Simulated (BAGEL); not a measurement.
**C3H6O (oxetane) at HF/3-21G (density fitting with cc-pvqz-jkfit)**

Aim: the vertical singlet–triplet gap of C3H6O (oxetane) at HF/3-21G (density fitting with cc-pvqz-jkfit), from 2 runs. 

Program for the calculation: BAGEL 1.2.2.

1 further run of the same task is left out (set aside as unsound or not needed).

**Measured values to compare with.**

NIST CCCBDB quotes, for the gas: dipole moment 1.94 D.

The results are compared with them further down.

## (1) The system as given

The species is C3H6O (10 atoms), meant as a singlet with charge 0. SMILES: `C1COC1`. Geometry: relaxed at PBE0-D4/def2-TZVP.

Bond lengths: C1–C2 1.532 Å, C2–O3 1.434 Å, C1–C4 1.532 Å, O3–C4 1.434 Å, C1–H5 1.089 Å, C1–H6 1.089 Å, C2–H7 1.095 Å, C2–H8 1.095 Å, C4–H9 1.095 Å, C4–H10 1.095 Å. Some angles: C1–C2–O3 91.9°, C2–C1–C4 84.4°, C2–O3–C4 91.7°, C1–C4–O3 91.9°, C1–C2–H7 115.7°, C1–C2–H8 115.8°, O3–C2–H7 111.7°, O3–C2–H8 111.8°, C2–C1–H5 115.3°, C2–C1–H6 115.5°.

## (2) The energy at HF/3-21G (density fitting with cc-pvqz-jkfit)

File job.json:

```json
{ "bagel": [

{
  "title": "molecule",
  "basis": "3-21g",
  "df_basis": "cc-pvqz-jkfit",
  "angstrom": true,
  "geometry": [
    { "atom": "C", "xyz": [      -0.599130,       0.517750,      -0.075190 ] },
    { "atom": "C", "xyz": [      -0.419380,      -0.997090,       0.061270 ] },
    { "atom": "O", "xyz": [       1.008280,      -0.871970,       0.109830 ] },
    { "atom": "C", "xyz": [       0.930030,       0.555770,       0.001820 ] },
    { "atom": "H", "xyz": [      -1.025190,       0.851830,      -1.020120 ] },
    { "atom": "H", "xyz": [      -1.121860,       1.003500,       0.747450 ] },
    { "atom": "H", "xyz": [      -0.819130,      -1.441330,       0.978800 ] },
    { "atom": "H", "xyz": [      -0.745780,      -1.595590,      -0.795340 ] },
    { "atom": "H", "xyz": [       1.348230,       1.052830,       0.883310 ] },
    { "atom": "H", "xyz": [       1.443940,       0.924300,      -0.891830 ] }
  ]
},

{ "title": "hf", "charge": 0 },

{ "title": "print", "file": "orbitals.molden", "orbitals": true }

]}
```

The run is started by

```sh
BAGEL_NUM_THREADS=1 BAGEL job.json > job.out
```

What it wrote:

```text
* using 1 threads per process

  ===============================================================
  ===============================================================

  *** Geometry ***

  { "atom" : "C", "xyz" : [     -1.132192,      0.978406,     -0.142089 ] },
  { "atom" : "C", "xyz" : [     -0.792513,     -1.884227,      0.115784 ] },
  { "atom" : "O", "xyz" : [      1.905373,     -1.647784,      0.207549 ] },
  { "atom" : "C", "xyz" : [      1.757502,      1.050253,      0.003439 ] },
  { "atom" : "H", "xyz" : [     -1.937328,      1.609725,     -1.927747 ] },
  { "atom" : "H", "xyz" : [     -2.120008,      1.896340,      1.412476 ] },
  { "atom" : "H", "xyz" : [     -1.547931,     -2.723719,      1.849664 ] },
  { "atom" : "H", "xyz" : [     -1.409320,     -3.015228,     -1.502975 ] },
  { "atom" : "H", "xyz" : [      2.547785,      1.989560,      1.669214 ] },
  { "atom" : "H", "xyz" : [      2.728651,      1.746674,     -1.685314 ] },

  Number of auxiliary basis functions:      730

  Since a DF basis is specified, we compute 2- and 3-index integrals:
    o Being stored without compression. Storage requirement is 0.013 GB

  Number of basis functions:       48
  Number of electrons      :       32

    * METHOD: MOLECULE                             0.50

  *** RHF ***

  === Nuclear Repulsion ===
   128.7744320633

      * DIIS with orbital gradients will be used.

  === RHF iteration (3-21g) ===
      0       -190.75248030          0.02072504           0.05
      1       -190.81703971          0.01065483           0.05
      2       -190.83385693          0.00215626           0.05
      3       -190.83483990          0.00035301           0.05
      4       -190.83487334          0.00010799           0.05
      5       -190.83487862          0.00001907           0.05
      6       -190.83487881          0.00000479           0.05
      7       -190.83487882          0.00000150           0.05
      8       -190.83487882          0.00000033           0.05
      9       -190.83487882          0.00000013           0.05
     10       -190.83487882          0.00000006           0.05
     11       -190.83487882          0.00000001           0.05
     12       -190.83487882          0.00000000           0.05
    * SCF iteration converged.

    * Permanent dipole moment:
           (    0.758152,    -0.655684,     0.082133) a.u.

    * METHOD: HF                                   0.79

    * METHOD: PRINT                                0.01

  ===============================================================
```

It took 1.4 s on 1 thread of Arm Neoverse V1, shared host.

## (3) The triplet

File job.json:

```json
{ "bagel" : [

{
  "title" : "molecule",
  "basis" : "3-21g",
  "df_basis" : "cc-pvqz-jkfit",
  "angstrom" : "true",
  "geometry" : [
    { "atom" : "C", "xyz" : [      -0.599130,       0.517750,      -0.075190 ] },
    { "atom" : "C", "xyz" : [      -0.419380,      -0.997090,       0.061270 ] },
    { "atom" : "O", "xyz" : [       1.008280,      -0.871970,       0.109830 ] },
    { "atom" : "C", "xyz" : [       0.930030,       0.555770,       0.001820 ] },
    { "atom" : "H", "xyz" : [      -1.025190,       0.851830,      -1.020120 ] },
    { "atom" : "H", "xyz" : [      -1.121860,       1.003500,       0.747450 ] },
    { "atom" : "H", "xyz" : [      -0.819130,      -1.441330,       0.978800 ] },
    { "atom" : "H", "xyz" : [      -0.745780,      -1.595590,      -0.795340 ] },
    { "atom" : "H", "xyz" : [       1.348230,       1.052830,       0.883310 ] },
    { "atom" : "H", "xyz" : [       1.443940,       0.924300,      -0.891830 ] }
  ]
},

{ "title" : "uhf", "nopen" : 2 },

{ "title" : "print", "file" : "orbitals.molden", "orbitals" : "true" }

]}
```

The run is started by

```sh
BAGEL_NUM_THREADS=1 BAGEL job.json > job.out
```

What it wrote:

```text
* using 1 threads per process

  ===============================================================
  ===============================================================

  *** Geometry ***

  { "atom" : "C", "xyz" : [     -1.132192,      0.978406,     -0.142089 ] },
  { "atom" : "C", "xyz" : [     -0.792513,     -1.884227,      0.115784 ] },
  { "atom" : "O", "xyz" : [      1.905373,     -1.647784,      0.207549 ] },
  { "atom" : "C", "xyz" : [      1.757502,      1.050253,      0.003439 ] },
  { "atom" : "H", "xyz" : [     -1.937328,      1.609725,     -1.927747 ] },
  { "atom" : "H", "xyz" : [     -2.120008,      1.896340,      1.412476 ] },
  { "atom" : "H", "xyz" : [     -1.547931,     -2.723719,      1.849664 ] },
  { "atom" : "H", "xyz" : [     -1.409320,     -3.015228,     -1.502975 ] },
  { "atom" : "H", "xyz" : [      2.547785,      1.989560,      1.669214 ] },
  { "atom" : "H", "xyz" : [      2.728651,      1.746674,     -1.685314 ] },

  Number of auxiliary basis functions:      730

  Since a DF basis is specified, we compute 2- and 3-index integrals:
    o Being stored without compression. Storage requirement is 0.013 GB

  Number of basis functions:       48
  Number of electrons      :       32

    * METHOD: MOLECULE                             0.53

  *** Open-shell HF ***

  === Nuclear Repulsion ===
   128.7744320633

      * DIIS with orbital gradients will be used.

  === UHF iteration (3-21g) ===
      0       -190.39971392          0.03939085           0.10
      1       -190.49510197          0.02536066           0.10
      2       -190.53258897          0.01642778           0.11
      3       -190.55226586          0.00533015           0.09
      4       -190.56193208          0.00209553           0.10
      5       -190.56284618          0.00068536           0.10
      6       -190.56296571          0.00019583           0.10
      7       -190.56299379          0.00004754           0.10
      8       -190.56300005          0.00002427           0.10
      9       -190.56300419          0.00001388           0.10
     10       -190.56300541          0.00000511           0.10
     11       -190.56300549          0.00000247           0.10
     12       -190.56300550          0.00000160           0.10
     13       -190.56300551          0.00000105           0.09
     14       -190.56300551          0.00000066           0.10
     15       -190.56300551          0.00000049           0.10
     16       -190.56300551          0.00000038           0.10
     17       -190.56300551          0.00000024           0.10
     18       -190.56300551          0.00000016           0.10
     19       -190.56300551          0.00000011           0.10
     20       -190.56300551          0.00000006           0.10
     21       -190.56300551          0.00000003           0.10
     22       -190.56300551          0.00000002           0.10
     23       -190.56300551          0.00000001           0.10
    * SCF iteration converged.

    * S^2 (UHF) is 2.0137

    * Permanent dipole moment:
           (    0.170043,    -0.147185,     0.014512) a.u.

    * METHOD: UHF                                  2.51

    * METHOD: PRINT                                0.01

  ===============================================================
```

It took 3.3 s on 1 thread of Arm Neoverse V1, shared host.

## (4) Results

Level: HF/3-21G (density fitting with cc-pvqz-jkfit).

| quantity | value |
| --- | --- |
| singlet: total energy | -190.83488 Eh |
| singlet: dipole moment | 2.56 D |
| singlet: HOMO energy | -10.81 eV |
| singlet: LUMO energy | 7.05 eV |
| singlet: HOMO–LUMO gap | 17.86 eV |
| triplet: total energy | -190.56301 Eh |
| triplet: dipole moment | 0.57 D |
| triplet: ⟨S²⟩ | 2.014 |
| vertical energy of the triplet above the singlet | 7.398 eV |

In words: At this shape the triplet lies 7.40 eV (714 kJ/mol) above the singlet. At HF/3-21G: Experiment gives 1.94 D for the dipole moment (NIST CCCBDB), so the computed value is 0.62 D (32 %) too high.
